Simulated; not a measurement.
Q: Tl (hcp (Mg type), P6_3/mmc) is relaxed with the unnamed program at the PBE level (PAW). What lattice parameters of the conventional cell result?

A: a = 3.618 Å, c = 5.558 Å.

Its a lies over 2 % above tabulated measurements.

Symmetry was held in the PBE relaxation. The volume lies 13 % above the measured one (static lattice; 0 K; as given in K. Lejaeghere, V. Van Speybroeck, G. Van Oost et al., Critical reviews in solid state and materials sciences (2013), arXiv:1204.2733). Axis ratios of metals converge slowly with the k-mesh, so a and c are less sure than the volume. Scalar-relativistic: spin–orbit coupling is off unless named, which matters more the heavier the elements.

Potentials: the earlier of the program's two PAW sets.
